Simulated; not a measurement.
# Al₂H (doublet): from Hartree-Fock to the top rungs at distance Al1–Al2 = 7.310 Å, cc-pVDZ

Aim: climb from Hartree-Fock through coupled cluster and multireference methods for Al₂H (doublet) at one geometry and basis, and see what each rung misses.

The runs use an electronic-structure code, Gaussian basis; cc-pVDZ, core rule «outside noble gas», up to 10 orbitals frozen.

The runs, in order: UHF; CCSD(T) on ROHF; CCSD(T) on UHF; BCCD(T) on ROHF; CISD; CCSDT(Q) on ROHF; CCSDT(Q) on UHF; CCSDTQ on ROHF; CCSDTQ on UHF; CASSCF and MRCISD+Q, 3 electrons in 3 orbitals; CASSCF and NEVPT2, 3 electrons in 3 orbitals; CASSCF and MRCISD+Q, 7 electrons in 9 orbitals; CASSCF and NEVPT2, 7 electrons in 9 orbitals; Full CI.

### Step 1. What is computed

The geometry derives from a PBE0/def2-TZVP stationary point (not a proven minimum). One bond is set to the value named and the two fragments are kept rigid.

3 atoms, charge 0, spin multiplicity 2.

Atoms are counted from 1 here; the program's logs count them from 0.

Bond lengths: Al1–H3 1.619 Å.

Coordinates:

| atom | x (Å) | y (Å) | z (Å) |
| --- | --- | --- | --- |
| Al1 | 0.0000 | 0.0000 | 1.8969 |
| Al2 | 0.0000 | 0.0000 | -5.4131 |
| H3 | 0.0000 | 0.0000 | 3.5162 |

In the tables R marks a restricted open-shell determinant and U an unrestricted one; 'pair' is the active space of 3 electrons in 3 orbitals; 'valence' is the active space of 7 electrons in 9 orbitals; energies count from the table's Hartree-Fock row.

### Step 2. UHF

Input file in.yaml:

```yaml
crystal:
  periodic: [false, false, false]
  atoms:
    - {symbol: Al, position_ang: [0.000000, 0.000000, 1.896923]}
    - {symbol: Al, position_ang: [0.000000, 0.000000, -5.413077]}
    - {symbol: H, position_ang: [0.000000, 0.000000, 3.516153]}
basis:
  gaussian: {orbitals: cc-pVDZ}
magnetization: {spin_polarized: true, initial_magnetization: 1}
hamiltonian: {xc: hf}
output: {orbitals: {seedname: orbitals}}
```

Launch:

```console
$ dft run in.yaml --threads 1 --pin off --events-out ev --progress --plain --max-ram 2816MiB --backend cpu
```

Log:

```text
Functional definition: HF
  name "HF"
  cite "Fock, Z. Phys. 61, 126 (1930) doi:10.1007/BF01340294"
  parent pbe
  exchange = exact_x
  correlation = 0
406 factors; integrals over basis functions are off by at most 1.1e-3 eV
mean field evaluation 1: about -13174.3088 eV, gradient 7.0e0 eV
mean field evaluation 2: about -13174.3102 eV, gradient 7.0e0 eV
mean field evaluation 4: about -13174.8764 eV, gradient 4.3e0 eV
mean field evaluation 8: about -13179.1363 eV, gradient 2.2e0 eV
mean field evaluation 16: about -13179.2182 eV, gradient 2.2e-5 eV
mean field evaluation 32: about -13174.3088 eV, gradient 7.0e0 eV
mean field evaluation 64: about -13179.2095 eV, gradient 4.1e-1 eV
mean field evaluation 96: about -13179.2067 eV, gradient 3.5e-1 eV
mean field evaluation 128: about -13179.1082 eV, gradient 2.1e0 eV
mean field evaluation 160: about -13179.2182 eV, gradient 6.8e-3 eV
mean field evaluation 192: about -13177.0613 eV, gradient 2.8e0 eV
mean field evaluation 224: about -13179.2160 eV, gradient 2.1e-3 eV
mean field evaluation 256: about -13179.0697 eV, gradient 2.8e0 eV
mean field -13179.22937403 eV, -484.3277462931 hartree, gradient 6.3e-6 eV, S^2 0.915245; 7 other end points of the search recorded, 0 dependent functions left out
reference -13179.22937403 eV, -484.3277462931 hartree; 14, 13 occupied and 27, 28 virtual orbitals, 406 factors
Total energy: -13179.22937403 eV, -484.3277462931 hartree
```

Run time: 2 s. Hardware: 1 thread of AMD EPYC 7R13, shared host.

From the report: ⟨S²⟩ of the determinant 0.915 (pure doublet: 0.75).

### Step 3. CCSD(T) on ROHF

in.yaml: that of step 2 with these lines changed.

```diff
@@ -8,4 +8,4 @@
   gaussian: {orbitals: cc-pVDZ}
-magnetization: {spin_polarized: true, initial_magnetization: 1}
-hamiltonian: {xc: hf}
-output: {orbitals: {seedname: orbitals}}
+magnetization: {spin_polarized: false, initial_magnetization: 1}
+correlation: {method: ccsd_t, electrons: outside_noble_gas}
+output: {forces: true}
```

Launched as before.

Log, shortened:

```text
Functional definition: HF
  name "HF"
  cite "Fock, Z. Phys. 61, 126 (1930) doi:10.1007/BF01340294"
  parent pbe
[...]
406 factors; integrals over basis functions are off by at most 1.1e-3 eV
[...]
mean field -13179.12635949 eV, -484.3239605784 hartree, gradient 3.0e-6 eV, S^2 0.750000; 8 other end points of the search recorded, 0 dependent functions left out
[...]
determinant -13179.12635949 eV, -484.3239605784 hartree, with singles and doubles -13182.49855144 eV, -484.4478863469 hartree
determinant -13179.11129245 eV, -484.3234068751 hartree, with singles and doubles -13182.48781166 eV, -484.4474916673 hartree
determinant -13179.12635949 eV, -484.3239605784 hartree, with singles and doubles -13182.49865387 eV, -484.4478901113 hartree
determinant -13179.11129245 eV, -484.3234068751 hartree, with singles and doubles -13182.48794153 eV, -484.4474964400 hartree
10 core orbitals not correlated: weight in the atoms' cores, before any rotation towards them, 1.000 or more for the frozen orbitals, at most 0.000 for the correlated occupied ones
reference -13179.12635949 eV, -484.3239605784 hartree; 4, 3 occupied and 27, 28 virtual orbitals, 406 factors
second order -2.27793226 eV of doubles, -0.05185301 eV of singles
cycle   1  -3.37229788 eV  change   -3.5e-6 eV  update   1.9e-6
[...]
cycle   4  -3.37230196 eV  change  -6.2e-10 eV  update   5.9e-9
perturbative correction -0.04859410 eV, -0.0017858001 hartree
[...]
Total energy: -13182.54725555 eV, -484.4496761898 hartree
Atom 0 at     0.000000     0.000000     1.896923 Å, force     0.000000     0.000000    -0.461512 eV/Å
Atom 1 at     0.000000     0.000000    -5.413077 Å, force    -0.000000     0.000000     0.003945 eV/Å
Atom 2 at     0.000000     0.000000     3.516153 Å, force     0.000000     0.000000     0.457567 eV/Å
Dipole moment:     0.000000    -0.000000     0.035088 e Å
```

It took 7 s on 1 thread of AMD EPYC 7R13, shared host.

From the report: correlation -3.4209 eV; T1 0.020; largest double amplitude 0.11.

### Step 4. CCSD(T) on UHF

in.yaml: that of step 3 with these lines changed.

```diff
@@ -8,3 +8,3 @@
   gaussian: {orbitals: cc-pVDZ}
-magnetization: {spin_polarized: false, initial_magnetization: 1}
+magnetization: {spin_polarized: true, initial_magnetization: 1}
 correlation: {method: ccsd_t, electrons: outside_noble_gas}
```

Launched as before.

Log, shortened:

```text
Functional definition: HF
  name "HF"
  cite "Fock, Z. Phys. 61, 126 (1930) doi:10.1007/BF01340294"
  parent pbe
[...]
406 factors; integrals over basis functions are off by at most 1.1e-3 eV
[...]
mean field -13179.22937403 eV, -484.3277462931 hartree, gradient 9.1e-7 eV, S^2 0.915245; 33 other end points of the search recorded, 0 dependent functions left out
determinant -13179.22937403 eV, -484.3277462931 hartree, with singles and doubles -13182.49269305 eV, -484.4476710550 hartree
determinant -13179.22916023 eV, -484.3277384362 hartree, with singles and doubles -13182.49277313 eV, -484.4476739979 hartree
determinant -13179.21608586 eV, -484.3272579619 hartree, with singles and doubles -13182.48121904 eV, -484.4472493929 hartree
determinant -13179.20317140 eV, -484.3267833642 hartree, with singles and doubles -13182.49194633 eV, -484.4476436137 hartree
[...]
10 core orbitals not correlated: weight in the atoms' cores, before any rotation towards them, 1.000 or more for the frozen orbitals, at most 0.000 for the correlated occupied ones
reference -13179.22916023 eV, -484.3277384362 hartree; 4, 3 occupied and 27, 28 virtual orbitals, 406 factors
second order -2.14425353 eV of doubles, -0.00000000 eV of singles
cycle   1  -3.27252454 eV  change    2.3e-7 eV  update   2.9e-6
[...]
cycle   5  -3.27252398 eV  change   -1.1e-7 eV  update   8.6e-7
perturbative correction -0.04588822 eV, -0.0016863611 hartree
[...]
Total energy: -13182.54757244 eV, -484.4496878355 hartree
Atom 0 at     0.000000     0.000000     1.896923 Å, force    -0.000000     0.000002    -0.463591 eV/Å
Atom 1 at     0.000000     0.000000    -5.413077 Å, force     0.000000    -0.000001     0.003947 eV/Å
Atom 2 at     0.000000     0.000000     3.516153 Å, force     0.000000    -0.000001     0.459644 eV/Å
Dipole moment:     0.000000    -0.000001     0.035674 e Å
```

It took 11 s on 1 thread of AMD EPYC 7R13, shared host.

From the report: ⟨S²⟩ of the determinant 0.914 (pure doublet: 0.75); correlation -3.3184 eV; T1 0.065; largest double amplitude 0.10.

### Step 5. BCCD(T) on ROHF

in.yaml: that of step 4 with these lines changed.

```diff
@@ -8,4 +8,3 @@
   gaussian: {orbitals: cc-pVDZ}
-magnetization: {spin_polarized: true, initial_magnetization: 1}
-correlation: {method: ccsd_t, electrons: outside_noble_gas}
-output: {forces: true}
+magnetization: {spin_polarized: false, initial_magnetization: 1}
+correlation: {method: bccd_t, electrons: outside_noble_gas}
```

Same command.

Log, shortened:

```text
Functional definition: HF
  name "HF"
  cite "Fock, Z. Phys. 61, 126 (1930) doi:10.1007/BF01340294"
  parent pbe
[...]
406 factors; integrals over basis functions are off by at most 1.1e-3 eV
[...]
mean field -13179.12635949 eV, -484.3239605784 hartree, gradient 3.0e-6 eV, S^2 0.750000; 8 other end points of the search recorded, 0 dependent functions left out
[...]
determinant -13179.12635949 eV, -484.3239605784 hartree, with singles and doubles -13182.49855144 eV, -484.4478863469 hartree
determinant -13179.11129245 eV, -484.3234068751 hartree, with singles and doubles -13182.48781166 eV, -484.4474916673 hartree
determinant -13179.12635949 eV, -484.3239605784 hartree, with singles and doubles -13182.49865387 eV, -484.4478901113 hartree
determinant -13179.11129245 eV, -484.3234068751 hartree, with singles and doubles -13182.48794153 eV, -484.4474964400 hartree
10 core orbitals not correlated: weight in the atoms' cores, before any rotation towards them, 1.000 or more for the frozen orbitals, at most 0.000 for the correlated occupied ones
reference -13179.12635949 eV, -484.3239605784 hartree; 4, 3 occupied and 27, 28 virtual orbitals, 406 factors
second order -2.27793226 eV of doubles, -0.05185301 eV of singles
cycle   1  -3.37490462 eV  change   -2.6e-3 eV  update   2.3e-3
[...]
cycle   6  -3.37321164 eV  change    2.7e-6 eV  update   3.6e-6
perturbative correction -0.04775646 eV, -0.0017550177 hartree
Total energy: -13182.54732759 eV, -484.4496788376 hartree
```

It took 3.6 s on 1 thread of AMD EPYC 7R13, shared host.

From the report: correlation -3.4210 eV; largest double amplitude 0.11.

### Step 6. CISD

in.yaml: that of step 5 with these lines changed.

```diff
@@ -9,2 +9,2 @@
 magnetization: {spin_polarized: false, initial_magnetization: 1}
-correlation: {method: bccd_t, electrons: outside_noble_gas}
+correlation: {active_space: {ras: {orbitals: [3, 1, 27], electrons: 7, max_holes: 2, max_particles: 2}, fixed_orbitals: true}}
```

The command is unchanged.

Log:

```text
Functional definition: HF
  name "HF"
  cite "Fock, Z. Phys. 61, 126 (1930) doi:10.1007/BF01340294"
  parent pbe
  exchange = exact_x
  correlation = 0
406 factors; integrals over basis functions are off by at most 1.1e-3 eV
mean field evaluation 1: about -13174.3422 eV, gradient 9.0e0 eV
mean field evaluation 2: about -13174.3435 eV, gradient 9.0e0 eV
mean field evaluation 4: about -13179.0083 eV, gradient 3.4e0 eV
mean field evaluation 8: about -13179.1264 eV, gradient 1.7e-1 eV
mean field evaluation 16: about -13175.7573 eV, gradient 3.3e0 eV
mean field evaluation 32: about -13178.8768 eV, gradient 3.1e0 eV
mean field evaluation 64: about -13179.1262 eV, gradient 3.0e-2 eV
mean field evaluation 96: about -13179.1264 eV, gradient 5.0e-4 eV
mean field -13179.12635949 eV, -484.3239605784 hartree, gradient 3.0e-6 eV, S^2 0.750000; 8 other end points of the search recorded, 0 dependent functions left out
reference -13179.12635949 eV, -484.3239605784 hartree; 14, 13 occupied and 27, 28 virtual orbitals, 406 factors
state -13182.23223426 eV, -484.4380993709 hartree
Total energy: -13182.23223426 eV, -484.4380993709 hartree
```

It took 0.98 s on 1 thread of AMD EPYC 7R13, shared host.

From the report: 5,302 determinants.

### Step 7. CCSDT(Q) on ROHF

in.yaml: that of step 6 with these lines changed.

```diff
@@ -9,2 +9,2 @@
 magnetization: {spin_polarized: false, initial_magnetization: 1}
-correlation: {active_space: {ras: {orbitals: [3, 1, 27], electrons: 7, max_holes: 2, max_particles: 2}, fixed_orbitals: true}}
+correlation: {method: ccsdt_q, electrons: outside_noble_gas}
```

Same command.

Log, shortened:

```text
Functional definition: HF
  name "HF"
  cite "Fock, Z. Phys. 61, 126 (1930) doi:10.1007/BF01340294"
  parent pbe
[...]
711 factors; integrals over basis functions are off by at most 2.1e-7 eV
[...]
mean field -13179.12637546 eV, -484.3239611653 hartree, gradient 1.0e-6 eV, S^2 0.750000; 8 other end points of the search recorded, 0 dependent functions left out
[...]
determinant -13179.12637546 eV, -484.3239611653 hartree, with singles and doubles -13182.49859095 eV, -484.4478877988 hartree
determinant -13179.11131689 eV, -484.3234077731 hartree, with singles and doubles -13182.48785710 eV, -484.4474933372 hartree
determinant -13179.12637546 eV, -484.3239611653 hartree, with singles and doubles -13182.49869204 eV, -484.4478915139 hartree
determinant -13179.11131689 eV, -484.3234077731 hartree, with singles and doubles -13182.48798662 eV, -484.4474980971 hartree
[...]
10 core orbitals not correlated: weight in the atoms' cores, before any rotation towards them, 1.000 or more for the frozen orbitals, at most 0.000 for the correlated occupied ones
reference -13179.12637546 eV, -484.3239611653 hartree; 4, 3 occupied and 27, 28 virtual orbitals, 711 factors
second order -2.27798140 eV of doubles, -0.05185316 eV of singles
cycle   1  -3.00186242 eV  change   -6.7e-1 eV  update   9.2e-2
[...]
cycle  16  -3.44086224 eV  change    2.7e-7 eV  update   2.8e-7
perturbative correction -0.00083696 eV, -0.0000307575 hartree
Total energy: -13182.56807465 eV, -484.4504412777 hartree
```

Run time: 8 s. Hardware: 1 thread of AMD EPYC 7R13, shared host.

From the report: correlation -3.4417 eV; T1 0.020; largest double amplitude 0.11.

### Step 8. CCSDT(Q) on UHF

in.yaml: that of step 7 with these lines changed.

```diff
@@ -8,3 +8,3 @@
   gaussian: {orbitals: cc-pVDZ}
-magnetization: {spin_polarized: false, initial_magnetization: 1}
+magnetization: {spin_polarized: true, initial_magnetization: 1}
 correlation: {method: ccsdt_q, electrons: outside_noble_gas}
```

The command is unchanged.

Log, shortened:

```text
Functional definition: HF
  name "HF"
  cite "Fock, Z. Phys. 61, 126 (1930) doi:10.1007/BF01340294"
  parent pbe
[...]
711 factors; integrals over basis functions are off by at most 2.1e-7 eV
[...]
mean field -13179.22939212 eV, -484.3277469580 hartree, gradient 1.1e-10 eV, S^2 0.915254; 34 other end points of the search recorded, 0 dependent functions left out
determinant -13179.22939212 eV, -484.3277469580 hartree, with singles and doubles -13182.49273992 eV, -484.4476727776 hartree
determinant -13179.22917832 eV, -484.3277391009 hartree, with singles and doubles -13182.49281942 eV, -484.4476756990 hartree
determinant -13179.21611195 eV, -484.3272589205 hartree, with singles and doubles -13182.48127222 eV, -484.4472513472 hartree
determinant -13179.20319632 eV, -484.3267842802 hartree, with singles and doubles -13182.49199226 eV, -484.4476453016 hartree
[...]
determinant -13179.22917832 eV, -484.3277391009 hartree, with singles and doubles -13182.50172258 eV, -484.4480028842 hartree
determinant -13179.21611195 eV, -484.3272589205 hartree, with singles and doubles -13182.49089927 eV, -484.4476051349 hartree
determinant -13179.20319632 eV, -484.3267842802 hartree, with singles and doubles -13182.49209752 eV, -484.4476491698 hartree
10 core orbitals not correlated: weight in the atoms' cores, before any rotation towards them, 1.000 or more for the frozen orbitals, at most 0.000 for the correlated occupied ones
reference -13179.22917832 eV, -484.3277391009 hartree; 4, 3 occupied and 27, 28 virtual orbitals, 711 factors
second order -2.14429314 eV of doubles, -0.00000000 eV of singles
cycle   1  -2.78415408 eV  change   -6.4e-1 eV  update   9.5e-2
[...]
cycle   6  -3.33795063 eV  change   -2.0e-8 eV  update   6.0e-7
perturbative correction -0.00086309 eV, -0.0000317179 hartree
Total energy: -13182.56799204 eV, -484.4504382418 hartree
```

Run time: 25 s. Hardware: 1 thread of AMD EPYC 7R13, shared host; peak memory 0.25 GiB.

From the report: ⟨S²⟩ of the determinant 0.914 (pure doublet: 0.75); correlation -3.3388 eV; T1 0.066; largest double amplitude 0.11.

### Step 9. CCSDTQ on ROHF

in.yaml: that of step 8 with these lines changed.

```diff
@@ -8,3 +8,3 @@
   gaussian: {orbitals: cc-pVDZ}
-magnetization: {spin_polarized: true, initial_magnetization: 1}
-correlation: {method: ccsdt_q, electrons: outside_noble_gas}
+magnetization: {spin_polarized: false, initial_magnetization: 1}
+correlation: {method: ccsdtq, electrons: outside_noble_gas}
```

Launch:

```console
$ dft run in.yaml --threads 2 --pin off --events-out ev --progress --plain --max-ram 16896MiB --backend cuda --devices 0, --max-vram 18GiB
```

Log, shortened:

```text
Functional definition: HF
  name "HF"
  cite "Fock, Z. Phys. 61, 126 (1930) doi:10.1007/BF01340294"
  parent pbe
[...]
711 factors; integrals over basis functions are off by at most 2.1e-7 eV
[...]
mean field -13179.12637546 eV, -484.3239611653 hartree, gradient 1.0e-6 eV, S^2 0.750000; 8 other end points of the search recorded, 0 dependent functions left out
[...]
determinant -13179.12637546 eV, -484.3239611653 hartree, with singles and doubles -13182.49858948 eV, -484.4478877450 hartree
determinant -13179.11131689 eV, -484.3234077731 hartree, with singles and doubles -13182.48785576 eV, -484.4474932880 hartree
determinant -13179.12637546 eV, -484.3239611653 hartree, with singles and doubles -13182.49869038 eV, -484.4478914531 hartree
determinant -13179.11131689 eV, -484.3234077731 hartree, with singles and doubles -13182.48798530 eV, -484.4474980486 hartree
10 core orbitals not correlated: weight in the atoms' cores, before any rotation towards them, 1.000 or more for the frozen orbitals, at most 0.000 for the correlated occupied ones
reference -13179.12637546 eV, -484.3239611653 hartree; 4, 3 occupied and 27, 28 virtual orbitals, 711 factors
second order -2.27798140 eV of doubles, -0.05185316 eV of singles
cycle   1  -3.00186358 eV  change   -6.7e-1 eV  update   9.2e-2
[...]
cycle  16  -3.44196467 eV  change    2.5e-7 eV  update   4.1e-7
Total energy: -13182.56834012 eV, -484.4504510338 hartree
```

Wall time 13 s (1 × H100 (card shared with other runs) with 2 threads of AMD EPYC 7R13, shared host); peak host memory 0.86 GiB.

From the report: correlation -3.4420 eV; T1 0.020; largest double amplitude 0.11.

### Step 10. CCSDTQ on UHF

in.yaml: that of step 9 with these lines changed.

```diff
@@ -8,3 +8,3 @@
   gaussian: {orbitals: cc-pVDZ}
-magnetization: {spin_polarized: false, initial_magnetization: 1}
+magnetization: {spin_polarized: true, initial_magnetization: 1}
 correlation: {method: ccsdtq, electrons: outside_noble_gas}
```

The command is unchanged.

Log, shortened:

```text
Functional definition: HF
  name "HF"
  cite "Fock, Z. Phys. 61, 126 (1930) doi:10.1007/BF01340294"
  parent pbe
[...]
711 factors; integrals over basis functions are off by at most 2.1e-7 eV
[...]
mean field -13179.22939212 eV, -484.3277469580 hartree, gradient 2.3e-10 eV, S^2 0.915254; 35 other end points of the search recorded, 0 dependent functions left out
determinant -13179.22939212 eV, -484.3277469580 hartree, with singles and doubles -13182.49273831 eV, -484.4476727185 hartree
determinant -13179.22917832 eV, -484.3277391009 hartree, with singles and doubles -13182.49281866 eV, -484.4476756713 hartree
determinant -13179.21611195 eV, -484.3272589205 hartree, with singles and doubles -13182.48126981 eV, -484.4472512586 hartree
determinant -13179.20319632 eV, -484.3267842802 hartree, with singles and doubles -13182.49199073 eV, -484.4476452455 hartree
[...]
determinant -13179.22939212 eV, -484.3277469580 hartree, with singles and doubles -13182.50170734 eV, -484.4480023240 hartree
determinant -13179.22917832 eV, -484.3277391009 hartree, with singles and doubles -13182.50172110 eV, -484.4480028299 hartree
determinant -13179.21611195 eV, -484.3272589205 hartree, with singles and doubles -13182.49089739 eV, -484.4476050657 hartree
determinant -13179.20319632 eV, -484.3267842802 hartree, with singles and doubles -13182.49209593 eV, -484.4476491112 hartree
10 core orbitals not correlated: weight in the atoms' cores, before any rotation towards them, 1.000 or more for the frozen orbitals, at most 0.000 for the correlated occupied ones
reference -13179.22917832 eV, -484.3277391009 hartree; 4, 3 occupied and 27, 28 virtual orbitals, 711 factors
second order -2.14429314 eV of doubles, -0.00000000 eV of singles
cycle   1  -2.78415539 eV  change   -6.4e-1 eV  update   9.5e-2
[...]
cycle  50  -3.33907876 eV  change   4.6e-11 eV  update   6.7e-7
Total energy: -13182.56825708 eV, -484.4504479819 hartree
```

Run time: 47 s. Hardware: 1 × H100 (card shared with other runs) with 2 threads of AMD EPYC 7R13, shared host; peak host memory 0.9 GiB.

From the report: ⟨S²⟩ of the determinant 0.914 (pure doublet: 0.75); correlation -3.3391 eV; T1 0.066; largest double amplitude 0.11.

[end of part 1 of 2]
